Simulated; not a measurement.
**C2H4N2: a spread of methods and bases**

How do the results and run time of C2H4N2 respond when the settings are drawn wide?

Program: an electronic-structure code, Gaussian basis. Level of theory: the settings change from run to run. These are calculated values, not measurements.

### 1 The molecule

The geometry comes from an earlier relaxation with PBE0-D4 in a triple-zeta def2 set; it is a stationary point, not always the lowest conformer.

SMILES `N=C=CN`, 8 atoms, charge 0, spin multiplicity 1.

Atoms are counted from 1 here; the program's logs count them from 0.

Bond lengths: N1–C2 1.227 Å, N1–H5 1.022 Å, C2–C3 1.309 Å, C3–N4 1.418 Å, C3–H6 1.084 Å, N4–H7 1.013 Å, N4–H8 1.011 Å. Angles: C2–N1–H5 114.4°, N1–C2–C3 175.8°, C2–C3–N4 125.5°, C2–C3–H6 117.7°, N4–C3–H6 116.5°, C3–N4–H7 111.1°, C3–N4–H8 111.8°, H7–N4–H8 108.2°.

### 2 SVWN5/aug-cc-pVDZ

Contents of in.yaml:

```yaml
crystal:
  periodic: [false, false, false]
  atoms:
    - {symbol: N, position_ang: [-0.901578, 1.847780, -0.417546]}
    - {symbol: C, position_ang: [-0.177388, 0.906931, -0.109498]}
    - {symbol: C, position_ang: [0.558255, -0.092282, 0.307477]}
    - {symbol: N, position_ang: [0.262923, -1.466349, 0.121919]}
    - {symbol: H, position_ang: [-0.790110, 2.167322, -1.381891]}
    - {symbol: H, position_ang: [1.522435, 0.139876, 0.745678]}
    - {symbol: H, position_ang: [0.249733, -1.959813, 1.006241]}
    - {symbol: H, position_ang: [-0.632071, -1.600566, -0.328179]}
basis:
  gaussian: {orbitals: aug-cc-pVDZ}
hamiltonian: {xc: {name: SVWN5}}
output: {forces: true}
```

The run is started by

```console
$ dft run in.yaml --threads 2 --pin off --events-out ev --progress --plain --max-ram 4352MiB
```

What it wrote, shortened:

```text
Functional definition: SVWN5
  name "SVWN5"
  cite "Dirac, Proc. Camb. Phil. Soc. 26, 376 (1930) doi:10.1017/S0305004100016108"
  cite "Slater, Phys. Rev. 81, 385 (1951) doi:10.1103/PhysRev.81.385"
  cite "Vosko, Wilk & Nusair, Can. J. Phys. 58, 1200 (1980) doi:10.1139/p80-159"
[...]
1176 factors; their error is unknown
[...]
mean field -5074.11019044 eV, -186.4701101433 hartree, gradient 2.8e-5 eV, S^2 0.000000; 0 other end points of the search recorded, 0 dependent functions left out
[...]
reference -5074.11026702 eV, -186.4701129574 hartree; 15, 15 occupied and 113, 113 virtual orbitals, 1176 factors
Total energy: -5074.11026702 eV, -186.4701129574 hartree
Atom 0 at    -0.901578     1.847780    -0.417546 Å, force    -0.550497     0.485491     0.298178 eV/Å
Atom 1 at    -0.177388     0.906931    -0.109498 Å, force     0.118026    -0.133440    -0.009699 eV/Å
Atom 2 at     0.558255    -0.092282     0.307477 Å, force    -0.105171    -0.771569     0.006757 eV/Å
Atom 3 at     0.262923    -1.466349     0.121919 Å, force     0.528276     0.508322    -0.178954 eV/Å
Atom 4 at    -0.790110     2.167322    -1.381891 Å, force    -0.007158     0.267385    -0.590935 eV/Å
Atom 5 at     1.522435     0.139876     0.745678 Å, force     0.555361     0.121278     0.259526 eV/Å
Atom 6 at     0.249733    -1.959813     1.006241 Å, force     0.032565    -0.369952     0.541678 eV/Å
Atom 7 at    -0.632071    -1.600566    -0.328179 Å, force    -0.571400    -0.107515    -0.326551 eV/Å
Dipole moment:     0.026096    -0.189337    -0.054606 e Å
```

It took 1.2 s on 2 threads of Arm Neoverse V1, shared host.

Largest force 0.792 eV/Å, dipole 0.95 D.

### 3 wB97/aug-pcseg-2

This run has atoms shaken by 0.15 Å, a grid of angular degree 23, high accuracy.

Contents of in.yaml:

```yaml
crystal:
  periodic: [false, false, false]
  atoms:
    - {symbol: N, position_ang: [-0.624364, 1.919090, -0.577266]}
    - {symbol: C, position_ang: [0.020728, 0.727354, -0.244538]}
    - {symbol: C, position_ang: [0.638003, -0.150257, 0.287436]}
    - {symbol: N, position_ang: [0.496723, -1.147151, 0.186451]}
    - {symbol: H, position_ang: [-0.960000, 2.139499, -1.538354]}
    - {symbol: H, position_ang: [1.460428, 0.281560, 0.904067]}
    - {symbol: H, position_ang: [0.510234, -2.119990, 0.977981]}
    - {symbol: H, position_ang: [-0.633502, -1.625759, -0.180779]}
basis:
  gaussian: {orbitals: aug-pcseg-2, final_grid: {core_spheres: 8, valence_spheres: 7, degree: 23}}
hamiltonian: {xc: {name: wB97}}
accuracy: high
```

The command is unchanged.

What it wrote, shortened:

```text
Functional definition: wB97
  name "wB97"
  cite "Chai & Head-Gordon, J. Chem. Phys. 128, 084106 (2008) doi:10.1063/1.2834918"
  cite "Becke, J. Chem. Phys. 107, 8554 (1997) doi:10.1063/1.475007"
[...]
  # The coefficients of nought are those of the uniform gas.
[...]
      + integral(e_c_pw_opposite_spin*poly(b97_u_opposite, 1, cos1, cos2, cos3, cos4))
4130 factors; integrals over basis functions are off by at most 3.1e-9 eV
971 factors; integrals over basis functions are off by at most 2.3e-9 eV
[...]
mean field -5107.22566731 eV, -187.6870814716 hartree, gradient 3.6e-8 eV, S^2 0.000000; 0 other end points of the search recorded, 0 dependent functions left out
reference -5107.22566549 eV, -187.6870814048 hartree; 15, 15 occupied and 261, 261 virtual orbitals, 4130 factors
Total energy: -5107.22566549 eV, -187.6870814048 hartree
```

Wall time 27 s (2 threads of Arm Neoverse V1, shared host); peak memory 1.8 GiB.

### 4 B97M-V/6-31++G**

Contents of in.yaml:

```yaml
crystal:
  periodic: [false, false, false]
  atoms:
    - {symbol: N, position_ang: [-0.901578, 1.847780, -0.417546]}
    - {symbol: C, position_ang: [-0.177388, 0.906931, -0.109498]}
    - {symbol: C, position_ang: [0.558255, -0.092282, 0.307477]}
    - {symbol: N, position_ang: [0.262923, -1.466349, 0.121919]}
    - {symbol: H, position_ang: [-0.790110, 2.167322, -1.381891]}
    - {symbol: H, position_ang: [1.522435, 0.139876, 0.745678]}
    - {symbol: H, position_ang: [0.249733, -1.959813, 1.006241]}
    - {symbol: H, position_ang: [-0.632071, -1.600566, -0.328179]}
basis:
  gaussian: {orbitals: "6-31++G**"}
hamiltonian: {xc: {name: B97M-V}}
```

The command is unchanged.

What it wrote, shortened:

```text
Functional definition: B97M-V
  name "B97M-V"
  cite "Mardirossian & Head-Gordon, J. Chem. Phys. 142, 074111 (2015) doi:10.1063/1.4907719"
  cite "Becke, J. Chem. Phys. 107, 8554 (1997) doi:10.1063/1.475007"
  cite "Vydrov & Van Voorhis, J. Chem. Phys. 133, 244103 (2010) doi:10.1063/1.3521275"
  # Of w^i u^j: cxij and so on, Table III.
[...]
  gx(w, u) = cx00 + cx01*u + cx02*u^2 + (cx10 + cx11*u)*w
  gss(w, u) = css00 + css02*u^2 + css10*w + (css32*w^3 + css42*w^4)*u^2
  gos(w, u) = cos00 + cos01*u + cos03*u^3 + cos10*w + cos32*w^3*u^2
[...]
      + integral(e_c_pw_mod_opposite_spin*gos(b97_w_opposite, b97_u_opposite)) + vv10(b, c)
1028 factors; their error is unknown
[...]
mean field -5117.20319048 eV, -188.0537486852 hartree, gradient 1.2e-5 eV, S^2 0.000000; 0 other end points of the search recorded, 0 dependent functions left out
reference -5117.20331545 eV, -188.0537532777 hartree; 15, 15 occupied and 85, 85 virtual orbitals, 1028 factors
Total energy: -5117.20331545 eV, -188.0537532777 hartree
```

It took 4.6 s on 2 threads of Arm Neoverse V1, shared host.

### 5 wPBEh/aug-cc-pVTZ

Set apart from the defaults: charge -1, multiplicity 2, a grid of angular degree 47, high accuracy, the search for lower states set to light.

in.yaml, as its differences from that of step 4:

```diff
@@ -12,3 +12,7 @@
 basis:
-  gaussian: {orbitals: "6-31++G**"}
-hamiltonian: {xc: {name: B97M-V}}
+  gaussian: {orbitals: aug-cc-pVTZ, final_grid: {core_spheres: 20, valence_spheres: 16, degree: 47}}
+total_charge: -1
+magnetization: {spin_polarized: true, initial_magnetization: 1}
+hamiltonian: {xc: {name: wPBEh}}
+accuracy: high
+scf: {lower_state_search: light}
```

Same command.

What it wrote, shortened:

```text
Functional definition: wPBEh
  name "wPBEh"
  cite "Heyd, Scuseria & Ernzerhof, J. Chem. Phys. 118, 8207 (2003) doi:10.1063/1.1564060"
  cite "Krukau, Vydrov, Izmaylov & Scuseria, J. Chem. Phys. 125, 224106 (2006) doi:10.1063/1.2404663"
  cite "Heyd & Scuseria, J. Chem. Phys. 120, 7274 (2004) doi:10.1063/1.1668634"
  cite "Ernzerhof & Perdew, J. Chem. Phys. 109, 3313 (1998) doi:10.1063/1.476928"
  cite "Perdew, Burke & Ernzerhof, Phys. Rev. Lett. 77, 3865 (1996) doi:10.1103/PhysRevLett.77.3865"
  parent pbe
[...]
4155 factors; integrals over basis functions are off by at most 2.9e-9 eV
143 factors; integrals over basis functions are off by at most 1.8e-9 eV
[...]
mean field -5113.45915835 eV, -187.9161580421 hartree, gradient 1.1e-8 eV, S^2 0.750166; 10 other end points of the search recorded, 0 dependent functions left out
reference -5113.45916149 eV, -187.9161581578 hartree; 16, 15 occupied and 260, 261 virtual orbitals, 4155 factors
Total energy: -5113.45916149 eV, -187.9161581578 hartree
```

It took 2.4 min on 2 threads of Arm Neoverse V1, shared host; peak memory 2.5 GiB.

⟨S²⟩ 0.750.

### 6 r2SCANh/6-31G*

Options: a point charge of -1.00 e beside it, D3(BJ) with three-body dispersion, the search for lower states set to off.

in.yaml, as its differences from that of step 5:

```diff
@@ -12,7 +12,5 @@
 basis:
-  gaussian: {orbitals: aug-cc-pVTZ, final_grid: {core_spheres: 20, valence_spheres: 16, degree: 47}}
-total_charge: -1
-magnetization: {spin_polarized: true, initial_magnetization: 1}
-hamiltonian: {xc: {name: wPBEh}}
-accuracy: high
-scf: {lower_state_search: light}
+  gaussian: {orbitals: "6-31G*", point_charges: [{charge: -1.00, position_ang: [4.209, -0.566, 0.071]}]}
+hamiltonian: {xc: {name: r2SCANh}, dispersion: d3bjatm}
+scf: {lower_state_search: off}
+output: {forces: true}
```

The command is unchanged.

What it wrote, shortened:

```text
Functional definition: r2SCANh
  name "r2SCANh"
  cite "Bursch, Neugebauer, Ehlert & Grimme, J. Chem. Phys. 156, 134105 (2022) doi:10.1063/5.0086040"
  cite "Furness, Kaplan, Ning, Perdew & Sun, J. Phys. Chem. Lett. 11, 8208 (2020) doi:10.1021/acs.jpclett.0c02405"
  cite "Furness, Kaplan, Ning, Perdew & Sun, J. Phys. Chem. Lett. 11, 9248 (2020) doi:10.1021/acs.jpclett.0c03077"
  parent r2scan
[...]
693 factors; integrals over basis functions are off by at most 6.1e-4 eV
[...]
mean field -5113.77249537 eV, -187.9276729653 hartree, gradient 3.2e-6 eV, S^2 0.000000; 0 other end points of the search recorded, 0 dependent functions left out
[...]
reference -5113.77250029 eV, -187.9276731463 hartree; 15, 15 occupied and 53, 53 virtual orbitals, 693 factors
Total energy: -5113.80731686 eV, -187.9289526316 hartree
Atom 0 at    -0.901578     1.847780    -0.417546 Å, force    -0.962644     1.020186    -0.078082 eV/Å
Atom 1 at    -0.177388     0.906931    -0.109498 Å, force     0.487599    -0.808906     0.151862 eV/Å
Atom 2 at     0.558255    -0.092282     0.307477 Å, force     0.197028    -0.127355     0.227373 eV/Å
Atom 3 at     0.262923    -1.466349     0.121919 Å, force    -0.079964    -0.032896    -0.140236 eV/Å
Atom 4 at    -0.790110     2.167322    -1.381891 Å, force     0.158275     0.005546    -0.221753 eV/Å
Atom 5 at     1.522435     0.139876     0.745678 Å, force     0.356185    -0.167294    -0.147598 eV/Å
Atom 6 at     0.249733    -1.959813     1.006241 Å, force     0.143024    -0.025994     0.069731 eV/Å
Atom 7 at    -0.632071    -1.600566    -0.328179 Å, force    -0.170345     0.048127     0.009980 eV/Å
Dipole moment:     0.271188    -0.320515     0.023880 e Å
Checks for a lower state left out: stability, starts, cluster_reference, orbital_swaps, neighbouring_geometries, increment
```

Run time: 1.4 s. Hardware: 2 threads of Arm Neoverse V1, shared host.

Largest force 1.405 eV/Å, dipole 2.02 D.

### 7 CCSD/pcseg-2

This run has atoms shaken by 0.08 Å, high accuracy.

Contents of in.yaml:

```yaml
crystal:
  periodic: [false, false, false]
  atoms:
    - {symbol: N, position_ang: [-0.868090, 1.994625, -0.416230]}
    - {symbol: C, position_ang: [-0.175988, 0.999947, -0.140529]}
    - {symbol: C, position_ang: [0.448698, -0.103126, 0.311783]}
    - {symbol: N, position_ang: [0.239133, -1.491306, 0.140476]}
    - {symbol: H, position_ang: [-0.772444, 2.198308, -1.400009]}
    - {symbol: H, position_ang: [1.526166, 0.144357, 0.804620]}
    - {symbol: H, position_ang: [0.194257, -1.865508, 1.089838]}
    - {symbol: H, position_ang: [-0.708836, -1.755136, -0.325274]}
basis:
  gaussian: {orbitals: pcseg-2}
hamiltonian: {xc: {name: HF}}
correlation: {method: ccsd}
accuracy: high
```

The command is unchanged.

What it wrote, shortened:

```text
Functional definition: HF
  name "HF"
  cite "Fock, Z. Phys. 61, 126 (1930) doi:10.1007/BF01340294"
  parent pbe
[...]
3188 factors; integrals over basis functions are off by at most 7.7e-9 eV
[...]
mean field -5086.68818923 eV, -186.9323430730 hartree, gradient 2.1e-8 eV, S^2 0.000000; 0 other end points of the search recorded, 0 dependent functions left out
4 core orbitals not correlated: weight in the atoms' cores, before any rotation towards them, 1.000 or more for the frozen orbitals, at most 0.000 for the correlated occupied ones
reference -5086.68818923 eV, -186.9323430730 hartree; 11, 11 occupied and 161, 161 virtual orbitals, 3188 factors
second order -19.63758829 eV of doubles, -0.00000000 eV of singles
cycle   1  -19.51336158 eV  change    1.2e-1 eV  update   1.1e-1
[...]
cycle  24  -20.17834184 eV  change   -1.9e-9 eV  update   1.7e-9
Total energy: -5106.86653107 eV, -187.6738834582 hartree
```

Wall time 5.2 min (2 threads of Arm Neoverse V1, shared host); peak memory 3.4 GiB.

T1 0.015.

### 8 B97M-V/def2-mTZVPP

Set apart from the defaults: charge +1, multiplicity 2.

Contents of in.yaml:

```yaml
crystal:
  periodic: [false, false, false]
  atoms:
    - {symbol: N, position_ang: [-0.901578, 1.847780, -0.417546]}
    - {symbol: C, position_ang: [-0.177388, 0.906931, -0.109498]}
    - {symbol: C, position_ang: [0.558255, -0.092282, 0.307477]}
    - {symbol: N, position_ang: [0.262923, -1.466349, 0.121919]}
    - {symbol: H, position_ang: [-0.790110, 2.167322, -1.381891]}
    - {symbol: H, position_ang: [1.522435, 0.139876, 0.745678]}
    - {symbol: H, position_ang: [0.249733, -1.959813, 1.006241]}
    - {symbol: H, position_ang: [-0.632071, -1.600566, -0.328179]}
basis:
  gaussian: {orbitals: def2-mTZVPP}
total_charge: 1
magnetization: {spin_polarized: true, initial_magnetization: 1}
hamiltonian: {xc: {name: B97M-V}}
output: {forces: true}
```

The command is unchanged.

What it wrote, shortened:

```text
Functional definition: B97M-V
  name "B97M-V"
  cite "Mardirossian & Head-Gordon, J. Chem. Phys. 142, 074111 (2015) doi:10.1063/1.4907719"
  cite "Becke, J. Chem. Phys. 107, 8554 (1997) doi:10.1063/1.475007"
  cite "Vydrov & Van Voorhis, J. Chem. Phys. 133, 244103 (2010) doi:10.1063/1.3521275"
  # Of w^i u^j: cxij and so on, Table III.
[...]
  gx(w, u) = cx00 + cx01*u + cx02*u^2 + (cx10 + cx11*u)*w
  gss(w, u) = css00 + css02*u^2 + css10*w + (css32*w^3 + css42*w^4)*u^2
  gos(w, u) = cos00 + cos01*u + cos03*u^3 + cos10*w + cos32*w^3*u^2
[...]
      + integral(e_c_pw_mod_opposite_spin*gos(b97_w_opposite, b97_u_opposite)) + vv10(b, c)
908 factors; their error is unknown
[...]
mean field -5110.53883546 eV, -187.8088381554 hartree, gradient 2.8e-5 eV, S^2 0.752865; 0 other end points of the search recorded, 0 dependent functions left out
[...]
reference -5110.53887483 eV, -187.8088396024 hartree; 15, 14 occupied and 91, 92 virtual orbitals, 908 factors
Total energy: -5110.53887483 eV, -187.8088396024 hartree
Atom 0 at    -0.901578     1.847780    -0.417546 Å, force     2.450976    -3.008724     0.442537 eV/Å
Atom 1 at    -0.177388     0.906931    -0.109498 Å, force    -3.361860     3.997791    -1.794207 eV/Å
Atom 2 at     0.558255    -0.092282     0.307477 Å, force     1.528631    -3.760535     0.590231 eV/Å
Atom 3 at     0.262923    -1.466349     0.121919 Å, force    -0.768527     2.922388     0.716049 eV/Å
Atom 4 at    -0.790110     2.167322    -1.381891 Å, force    -0.413917     0.584814     0.043806 eV/Å
Atom 5 at     1.522435     0.139876     0.745678 Å, force    -0.183327    -0.087500     0.292556 eV/Å
Atom 6 at     0.249733    -1.959813     1.006241 Å, force     0.795167    -0.484024    -0.067844 eV/Å
Atom 7 at    -0.632071    -1.600566    -0.328179 Å, force    -0.047145    -0.164209    -0.223127 eV/Å
Dipole moment:     0.059168    -0.228979    -0.050899 e Å
```

Run time: 8 s. Hardware: 2 threads of Arm Neoverse V1, shared host; peak memory 0.25 GiB.

Largest force 5.523 eV/Å, ⟨S²⟩ 0.753.

### 9 RPA/pcseg-2

Set apart from the defaults: charge -1, multiplicity 2, atoms shaken by 0.03 Å, finite nuclei.

Contents of in.yaml:

```yaml
crystal:
  periodic: [false, false, false]
  atoms:
    - {symbol: N, position_ang: [-0.854903, 1.814682, -0.413834]}
    - {symbol: C, position_ang: [-0.170054, 0.909173, -0.103448]}
    - {symbol: C, position_ang: [0.539417, -0.084557, 0.283452]}
    - {symbol: N, position_ang: [0.237829, -1.472930, 0.146744]}
    - {symbol: H, position_ang: [-0.810494, 2.151457, -1.364268]}
    - {symbol: H, position_ang: [1.504935, 0.155863, 0.779821]}
    - {symbol: H, position_ang: [0.257077, -1.924210, 1.011137]}
    - {symbol: H, position_ang: [-0.633105, -1.611204, -0.299793]}
basis:
  gaussian: {orbitals: pcseg-2, nuclear_model: gaussian}
total_charge: -1
magnetization: {spin_polarized: true, initial_magnetization: 1}
hamiltonian: {xc: {name: HF}}
correlation: {method: rpa}
```

The command is unchanged.

What it wrote, shortened:

```text
Functional definition: HF
  name "HF"
  cite "Fock, Z. Phys. 61, 126 (1930) doi:10.1007/BF01340294"
  parent pbe
[...]
1035 factors; integrals over basis functions are off by at most 1.2e-3 eV
[...]
a density is far from that of the atoms, so the factors are made again for it
1078 factors; integrals over basis functions are off by at most 1.1e-3 eV
[...]
mean field -5084.89592404 eV, -186.8664785423 hartree, gradient 2.7e-6 eV, S^2 0.753690; 11 other end points of the search recorded, 0 dependent functions left out
4 core orbitals not correlated: weight in the atoms' cores, before any rotation towards them, 1.000 or more for the frozen orbitals, at most 0.000 for the correlated occupied ones
reference -5084.89592404 eV, -186.8664785423 hartree; 12, 11 occupied and 160, 161 virtual orbitals, 1078 factors
Total energy: -5107.90720564 eV, -187.7121275435 hartree
```

Wall time 23 s (2 threads of Arm Neoverse V1, shared host); peak memory 0.32 GiB.

⟨S²⟩ 0.754.

### 10 BCCD(T)/6-31G

Set apart from the defaults: charge +1, multiplicity 2, restricted open-shell orbitals, correlated electrons set to outside_noble_gas, high accuracy.

Contents of in.yaml:

```yaml
crystal:
  periodic: [false, false, false]
  atoms:
    - {symbol: N, position_ang: [-0.901578, 1.847780, -0.417546]}
    - {symbol: C, position_ang: [-0.177388, 0.906931, -0.109498]}
    - {symbol: C, position_ang: [0.558255, -0.092282, 0.307477]}
    - {symbol: N, position_ang: [0.262923, -1.466349, 0.121919]}
    - {symbol: H, position_ang: [-0.790110, 2.167322, -1.381891]}
    - {symbol: H, position_ang: [1.522435, 0.139876, 0.745678]}
    - {symbol: H, position_ang: [0.249733, -1.959813, 1.006241]}
    - {symbol: H, position_ang: [-0.632071, -1.600566, -0.328179]}
basis:
  gaussian: {orbitals: 6-31G}
total_charge: 1
magnetization: {spin_polarized: false, initial_magnetization: 1}
hamiltonian: {xc: {name: HF}}
correlation: {method: bccd_t, electrons: outside_noble_gas}
accuracy: high
```

Launched as before.

What it wrote, shortened:

```text
Functional definition: HF
  name "HF"
  cite "Fock, Z. Phys. 61, 126 (1930) doi:10.1007/BF01340294"
  parent pbe
[...]
1145 factors; integrals over basis functions are off by at most 3.4e-9 eV
[...]
mean field -5075.45072987 eV, -186.5193740588 hartree, gradient 2.6e-8 eV, S^2 0.750000; 1 other end points of the search recorded, 0 dependent functions left out
[...]
determinant -5075.45072987 eV, -186.5193740588 hartree, with singles and doubles -5086.97965449 eV, -186.9430542240 hartree
determinant -5072.32685517 eV, -186.4045737808 hartree, with singles and doubles -5082.72182243 eV, -186.7865817818 hartree
4 core orbitals not correlated: weight in the atoms' cores, before any rotation towards them, 1.000 or more for the frozen orbitals, at most 0.000 for the correlated occupied ones
reference -5075.45072987 eV, -186.5193740588 hartree; 11, 10 occupied and 29, 30 virtual orbitals, 1145 factors
second order -10.87960815 eV of doubles, -0.05756148 eV of singles
cycle   1  -11.48120260 eV  change    4.8e-2 eV  update   2.7e-2
[...]
cycle  27  -11.48614234 eV  change   -1.4e-9 eV  update   1.8e-9
perturbative correction -0.44966236 eV, -0.0165247868 hartree
Total energy: -5087.38653456 eV, -186.9580067908 hartree
```

Run time: 6 s. Hardware: 2 threads of Arm Neoverse V1, shared host; peak memory 0.27 GiB.

### 11 All runs side by side

```tsv
level	charge	multiplicity	geometry	functions	energy (eV)	time
SVWN5/aug-cc-pVDZ	0	1	relaxed	128	-5074.110	1.2 s
wB97/aug-pcseg-2	0	1	shaken	276	-5107.226	27 s
B97M-V/6-31++G**	0	1	relaxed	100	-5117.203	4.6 s
wPBEh/aug-cc-pVTZ	-1	2	relaxed	276	-5113.459	2.4 min
r2SCANh/6-31G*	0	1	relaxed, point charge	68	-5113.807	1.4 s
CCSD/pcseg-2	0	1	shaken	176	-5106.867	5.2 min
B97M-V/def2-mTZVPP	1	2	relaxed	106	-5110.539	8 s
RPA/pcseg-2	-1	2	shaken	176	-5107.907	23 s
BCCD(T)/6-31G	1	2	relaxed	44	-5087.387	6 s
```

### 12 Results

| quantity | value |
| --- | --- |
| runs | 9 |
| quickest | SVWN5/aug-cc-pVDZ, 1.2 s |
| slowest | CCSD/pcseg-2, 5.2 min |
| spread of total energies, same state and geometry | 43.1 eV |

In words: Run time spans a factor of 248, from SVWN5/aug-cc-pVDZ to CCSD/pcseg-2. The jobs differ in tasks and options as well as level. The totals spread over 43 eV; they can't be compared across methods or bases. At the PBE0-D4/def2-TZVP geometry and in the same state, runs without warnings or point charges leave forces up to 0.79 eV/Å (SVWN5/aug-cc-pVDZ).
